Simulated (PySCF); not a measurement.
PySCF input (PW6B95/def2-TZVPD):

```python
from pyscf import gto, scf, dft

mol = gto.M(
    atom='''
    Be   -0.00000000   -0.00000000   -0.26948411
    H     0.00000000    0.00000000    1.07793645
    ''',
    basis='def2-tzvpd',
    charge=0,
    spin=1,
    symmetry='C2v',
    verbose=4,
)

mf = dft.UKS(mol, xc='pw6b95').density_fit(auxbasis='def2-universal-jkfit')
mf.grids.level = 3
mf.conv_tol = 1e-9
mf.max_cycle = 100
mf.max_memory = 1500
mf.kernel()
if not mf.converged:
    mf = mf.newton()
    mf.kernel(mf.make_rdm1())
mf.analyze()
```

Output:

```
PySCF version 2.14.0

[INPUT] verbose = 4
[INPUT] num. atoms = 2
[INPUT] num. electrons = 5
[INPUT] charge = 0
[INPUT] spin (= nelec alpha-beta = 2S) = 1
[INPUT] symmetry C2v subgroup None
[INPUT] Mole.unit = angstrom
[INPUT] Symbol           X                Y                Z      unit          X                Y                Z       unit  Magmom
[INPUT]  1 Be     0.000000000000   0.000000000000  -0.269484110000 AA    0.000000000000   0.000000000000  -0.509251162822 Bohr   0.0
[INPUT]  2 H      0.000000000000   0.000000000000   1.077936450000 AA    0.000000000000   0.000000000000   2.037004670186 Bohr   0.0

nuclear repulsion = 1.57093405468
point group symmetry = Coov, use subgroup C2v
symmetry origin: [0.00000000e+00 0.00000000e+00 3.77945222e-09]
symmetry axis x: [1. 0. 0.]
symmetry axis y: [0. 1. 0.]
symmetry axis z: [0. 0. 1.]
num. orbitals of irrep A1 = 16
num. orbitals of irrep A2 = 1
num. orbitals of irrep B1 = 7
num. orbitals of irrep B2 = 7
number of shells = 15
number of NR pGTOs = 42
number of NR cGTOs = 31
basis = def2-tzvpd
ecp = {}

******** <class 'pyscf.df.df_jk.DFSymAdaptedUKS'> ********
method = DFSymAdaptedUKS
initial guess = minao
damping factor = 0
level_shift factor = 0
DIIS = <class 'pyscf.scf.diis.CDIIS'>
diis_start_cycle = 1
diis_space = 8
diis_damp = 0
SCF conv_tol = 1e-09
SCF conv_tol_grad = None
SCF max_cycles = 100
direct_scf = False
number electrons alpha = 3  beta = 2
XC library pyscf.dft.libxc version 7.1.2
    S. Lehtola, C. Steigemann, M. J. T. Oliveira, and M. A. L. Marques,  SoftwareX 7, 1–5 (2018)
XC functionals = pw6b95
    Y. Zhao and D. G. Truhlar,  J. Phys. Chem. A 109, 5656 (2005)
radial grids:
    Treutler-Ahlrichs [JCP 102, 346 (1995); DOI:10.1063/1.469408] (M4) radial grids

becke partition: Becke, JCP 88, 2547 (1988); DOI:10.1063/1.454033
pruning grids: <function nwchem_prune>
grids dens level: 3
symmetrized grids: C2v
atomic radii adjust function: <function treutler_atomic_radii_adjust>
small_rho_cutoff = 0
Freeze 0 electrons in irreps []
    5 free electrons in irreps A1 A2 B1 B2
Set gradient conv threshold to 3.16228e-05
tot grids = 23536
******** <class 'pyscf.df.df.DF'> ********
auxbasis = def2-universal-jkfit
init E= -15.2240875417151
alpha HOMO (A1) = -0.144331289239655  LUMO (B1) = -0.0476284147172009
beta  HOMO (A1) = -0.397933115224165  LUMO (A1) = -0.144331289239655

WARN: HOMO -0.144331289239655 >= LUMO -0.144331289239655

WARN: alpha-A1 HOMO -0.144331289239655 > system LUMO -0.144331289239655

WARN: beta-A1 LUMO -0.144331289239655 < system HOMO -0.144331289239655

cycle= 1 E= -15.2761880671386  delta_E= -0.0521  |g|= 0.0701  |ddm|= 0.677
alpha HOMO (A1) = -0.212511739275829  LUMO (B2) = -0.0540300670152724
beta  HOMO (A1) = -0.33349711038275  LUMO (A1) = -0.0863168867546182
  HOMO = -0.212511739276  LUMO = -0.0863168867546  gap/eV = 3.43394
cycle= 2 E= -15.2828667191558  delta_E= -0.00668  |g|= 0.0202  |ddm|= 0.17
alpha HOMO (A1) = -0.20786144007152  LUMO (B2) = -0.0478583408935674
beta  HOMO (A1) = -0.345556672311806  LUMO (A1) = -0.0746268415433873
  HOMO = -0.207861440072  LUMO = -0.0746268415434  gap/eV = 3.62550
cycle= 3 E= -15.2835812978052  delta_E= -0.000715  |g|= 0.00622  |ddm|= 0.0425
alpha HOMO (A1) = -0.20871775566128  LUMO (B1) = -0.0469708325947751
beta  HOMO (A1) = -0.343328441823288  LUMO (A1) = -0.0693215172555783
  HOMO = -0.208717755661  LUMO = -0.0693215172556  gap/eV = 3.79316
cycle= 4 E= -15.2836799496143  delta_E= -9.87e-05  |g|= 0.00129  |ddm|= 0.0184
alpha HOMO (A1) = -0.208807108700896  LUMO (B2) = -0.0471643205344691
beta  HOMO (A1) = -0.34381624637556  LUMO (A1) = -0.0681047409981792
  HOMO = -0.208807108701  LUMO = -0.0681047409982  gap/eV = 3.82871
cycle= 5 E= -15.2836852343542  delta_E= -5.28e-06  |g|= 0.000333  |ddm|= 0.00423
alpha HOMO (A1) = -0.208784416650819  LUMO (B1) = -0.0471448962138133
beta  HOMO (A1) = -0.343793894695506  LUMO (A1) = -0.0678766676395863
  HOMO = -0.208784416651  LUMO = -0.0678766676396  gap/eV = 3.83430
cycle= 6 E= -15.2836855013541  delta_E= -2.67e-07  |g|= 2.94e-05  |ddm|= 0.001
alpha HOMO (A1) = -0.208798721792872  LUMO (B2) = -0.0471612272998676
beta  HOMO (A1) = -0.343815579723714  LUMO (A1) = -0.0679263153823957
  HOMO = -0.208798721793  LUMO = -0.0679263153824  gap/eV = 3.83333
cycle= 7 E= -15.283685502754  delta_E= -1.4e-09  |g|= 7.07e-06  |ddm|= 9.6e-05
alpha HOMO (A1) = -0.208794625950842  LUMO (B2) = -0.0471575577990274
beta  HOMO (A1) = -0.343810021950703  LUMO (A1) = -0.0679294694781447
  HOMO = -0.208794625951  LUMO = -0.0679294694781  gap/eV = 3.83314
cycle= 8 E= -15.2836855028418  delta_E= -8.78e-11  |g|= 1.19e-06  |ddm|= 2.59e-05
alpha HOMO (A1) = -0.208794823988852  LUMO (B1) = -0.0471578202774561
beta  HOMO (A1) = -0.34381059994864  LUMO (A1) = -0.0679293116134909
  HOMO = -0.208794823989  LUMO = -0.0679293116135  gap/eV = 3.83315
Extra cycle  E= -15.2836855028436  delta_E= -1.74e-12  |g|= 3.27e-07  |ddm|= 4.7e-06
converged SCF energy = -15.2836855028436  <S^2> = 0.75064148  2S+1 = 2.0006414
**** SCF Summaries ****
Total Energy =                         -15.283685502843589
Nuclear Repulsion Energy =               1.570934054680003
One-electron Energy =                  -22.796503092756346
Two-electron Energy =                    5.941883535232753
Two-electron Coulomb Energy =            9.154866609083477
DFT Exchange-Correlation Energy =       -3.212983073850724
HOMO-LUMO gap [eV] =                     3.833145834151049
Wave-function symmetry = A1
alpha occupancy for each irrep:     A1   A2   B1   B2
                                     3    0    0    0
beta  occupancy for each irrep:     A1   A2   B1   B2
                                     2    0    0    0
**** MO energy ****
alpha MO #1 (A1 #1), energy= -4.14271622806775 occ= 1
alpha MO #2 (A1 #2), energy= -0.360844035511439 occ= 1
alpha MO #3 (A1 #3), energy= -0.208794823988852 occ= 1
alpha MO #4 (B1 #1), energy= -0.0471578202774561 occ= 0
alpha MO #5 (B2 #1), energy= -0.0471578202774561 occ= 0
alpha MO #6 (A1 #4), energy= 0.0326853648784423 occ= 0
alpha MO #7 (A1 #5), energy= 0.0370507000655963 occ= 0
alpha MO #8 (B1 #2), energy= 0.0566633816409986 occ= 0
alpha MO #9 (B2 #2), energy= 0.0566633816409988 occ= 0
alpha MO #10 (A1 #6), energy= 0.128767377161206 occ= 0
alpha MO #11 (B1 #3), energy= 0.180702112785463 occ= 0
alpha MO #12 (B2 #3), energy= 0.180702112785463 occ= 0
alpha MO #13 (A1 #7), energy= 0.206236099974275 occ= 0
alpha MO #14 (B1 #4), energy= 0.297340734340537 occ= 0
alpha MO #15 (B2 #4), energy= 0.297340734340537 occ= 0
alpha MO #16 (A1 #8), energy= 0.342905921284152 occ= 0
alpha MO #17 (A2 #1), energy= 0.364943288664693 occ= 0
alpha MO #18 (A1 #9), energy= 0.364946549341451 occ= 0
alpha MO #19 (A1 #10), energy= 0.412479524934318 occ= 0
alpha MO #20 (B1 #5), energy= 0.485255481944476 occ= 0
alpha MO #21 (B2 #5), energy= 0.485255481944477 occ= 0
alpha MO #22 (A1 #11), energy= 0.550766710709297 occ= 0
alpha MO #23 (A1 #12), energy= 0.648679205525573 occ= 0
alpha MO #24 (B1 #6), energy= 1.67494202091198 occ= 0
alpha MO #25 (B2 #6), energy= 1.67494202091198 occ= 0
alpha MO #26 (A1 #13), energy= 2.03871047300939 occ= 0
alpha MO #27 (A1 #14), energy= 2.64633735414393 occ= 0
alpha MO #28 (B1 #7), energy= 5.2508327650038 occ= 0
alpha MO #29 (B2 #7), energy= 5.25083276500381 occ= 0
alpha MO #30 (A1 #15), energy= 5.68753920399698 occ= 0
alpha MO #31 (A1 #16), energy= 7.21284272635139 occ= 0
beta  MO #1 (A1 #1), energy= -4.13281019815707 occ= 1
beta  MO #2 (A1 #2), energy= -0.34381059994864 occ= 1
beta  MO #3 (A1 #3), energy= -0.0679293116134909 occ= 0
beta  MO #4 (B1 #1), energy= -0.0233654272207624 occ= 0
beta  MO #5 (B2 #1), energy= -0.0233654272207625 occ= 0
beta  MO #6 (A1 #4), energy= 0.0377769630527958 occ= 0
beta  MO #7 (A1 #5), energy= 0.0739545804986754 occ= 0
beta  MO #8 (B1 #2), energy= 0.075417667296292 occ= 0
beta  MO #9 (B2 #2), energy= 0.075417667296292 occ= 0
beta  MO #10 (A1 #6), energy= 0.151083403491922 occ= 0
beta  MO #11 (B1 #3), energy= 0.190565559437838 occ= 0
beta  MO #12 (B2 #3), energy= 0.190565559437838 occ= 0
beta  MO #13 (A1 #7), energy= 0.219874104392768 occ= 0
beta  MO #14 (B1 #4), energy= 0.313595451805135 occ= 0
beta  MO #15 (B2 #4), energy= 0.313595451805135 occ= 0
beta  MO #16 (A1 #8), energy= 0.389114503478335 occ= 0
beta  MO #17 (A2 #1), energy= 0.389114527268367 occ= 0
beta  MO #18 (A1 #9), energy= 0.390418730459059 occ= 0
beta  MO #19 (A1 #10), energy= 0.434007855635156 occ= 0
beta  MO #20 (B1 #5), energy= 0.521500174455793 occ= 0
beta  MO #21 (B2 #5), energy= 0.521500174455793 occ= 0
beta  MO #22 (A1 #11), energy= 0.563960051757199 occ= 0
beta  MO #23 (A1 #12), energy= 0.678161609373656 occ= 0
beta  MO #24 (B1 #6), energy= 1.68760734356722 occ= 0
beta  MO #25 (B2 #6), energy= 1.68760734356722 occ= 0
beta  MO #26 (A1 #13), energy= 2.05200107672608 occ= 0
beta  MO #27 (A1 #14), energy= 2.66172365570646 occ= 0
beta  MO #28 (B1 #7), energy= 5.26087593170469 occ= 0
beta  MO #29 (B2 #7), energy= 5.26087593170469 occ= 0
beta  MO #30 (A1 #15), energy= 5.70969521337873 occ= 0
beta  MO #31 (A1 #16), energy= 7.23150035421699 occ= 0
 ** Mulliken pop alpha/beta on meta-lowdin orthogonal AOs **
 ** Mulliken pop       alpha | beta **
pop of  0 Be 1s        0.99996 | 0.99993
pop of  0 Be 2s        0.90452 | 0.28729
pop of  0 Be 3s        0.00657 | 0.00181
pop of  0 Be 4s        0.00005 | 0.00000
pop of  0 Be 5s        0.00016 | 0.00017
pop of  0 Be 2px       0.00000 | 0.00000
pop of  0 Be 2py       0.00000 | 0.00000
pop of  0 Be 2pz       0.14824 | 0.02440
pop of  0 Be 3px       0.00000 | 0.00000
pop of  0 Be 3py       0.00000 | 0.00000
pop of  0 Be 3pz       0.00379 | 0.00366
pop of  0 Be 4px       0.00000 | 0.00000
pop of  0 Be 4py       0.00000 | 0.00000
pop of  0 Be 4pz       0.00132 | 0.00019
pop of  0 Be 5px       0.00000 | 0.00000
pop of  0 Be 5py       0.00000 | 0.00000
pop of  0 Be 5pz       0.00450 | 0.00160
pop of  0 Be 3dxy      0.00000 | 0.00000
pop of  0 Be 3dyz      0.00000 | 0.00000
pop of  0 Be 3dz^2     0.02308 | 0.00135
pop of  0 Be 3dxz      0.00000 | 0.00000
pop of  0 Be 3dx2-y2    0.00000 | 0.00000
pop of  1 H 1s        0.85445 | 0.67103
pop of  1 H 2s        0.02168 | 0.00078
pop of  1 H 3s        0.01546 | 0.00193
pop of  1 H 2px       0.00000 | 0.00000
pop of  1 H 2py       0.00000 | 0.00000
pop of  1 H 2pz       0.01434 | 0.00514
pop of  1 H 3px       0.00000 | 0.00000
pop of  1 H 3py       0.00000 | 0.00000
pop of  1 H 3pz       0.00187 | 0.00071
In total             3.00000 | 2.00000
 ** Mulliken atomic charges   ( Nelec_alpha | Nelec_beta ) **
charge of  0Be =      0.58738  (     2.09221      1.32041 )
charge of  1H =     -0.58738  (     0.90779      0.67959 )
Dipole moment(X, Y, Z, Debye):  0.00000,  0.00000, -0.31114
```
